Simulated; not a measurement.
With the unnamed program at the PBEsol level (PAW), GeO$_{2}$ in the rutile structure (P4_2/mnm) relaxes to a = 4.428 Å, c = 2.884 Å. Ge has 6 nearest neighbours from 1.88 Å (octahedral); O has 3 nearest neighbours from 1.88 Å (trigonal planar). Its formation energy from the elements is -1.70 eV/atom, with no fitted shifts.

It is gapped at this level: 1.57 eV (direct). The valence maximum lies at Γ and the conduction minimum at Γ. HSE06 on the same cell gives 3.55 eV. Gap from PBEsol with spin–orbit coupling: 1.57 eV. Electrons at the band edge weigh 0.20, 0.24, 0.24 mₑ (principal values). The hole mass is 1.1, 1.1, 1.8 mₑ (principal values).

An equation-of-state fit gives a bulk modulus of 2170 kbar. The relaxed-ion elastic constants in GPa are C11 = 291, C12 = 172, C13 = 167, C33 = 536, C44 = 142, C66 = 244. The elastic constants imply a Debye temperature near 726 K. Perturbation theory gives ε∞ = 4.36 (xx = yy), 4.67 (zz). Letting the ions move raises it to ε0 = 15.6 (xx = yy), 11.1 (zz). Born charges are Ge +4.23, O -2.12 e. The phonon dispersion is stable (no imaginary branch). Without the LO–TO term the highest mode at Γ lies at 817 cm⁻¹.

Measured, for comparison: gap (eV) 4.68 [direct (forbidden), UV absorption; temperature not stated; as given in Kelsey A. Mengle, Sieun Chae, Emmanouil Kioupakis, Journal of Applied Physics (2019), arXiv:1905.10301] against 1.57 (1.57 with spin–orbit coupling); HSE06 3.55; a (Å) 4.397 [temperature not stated; as given in Shoichiro Saito, Tomoya Ono, Japanese Journal of Applied Physics (2011), arXiv:1008.4998] against 4.428; c (Å) 2.862 [room temperature; as given in Zenji Hiroi, Progress in Solid State Chemistry (2015), arXiv:1503.02262] against 2.884. The calculation is for a static lattice.

The cell was relaxed with PBEsol under the symmetry of its start. The references are the lowest solids computed at this level, not always the standard phases (solids in place of the gases). Spin–orbit coupling is left out wherever it is not named.

Potentials: the later of the program's two PAW sets.
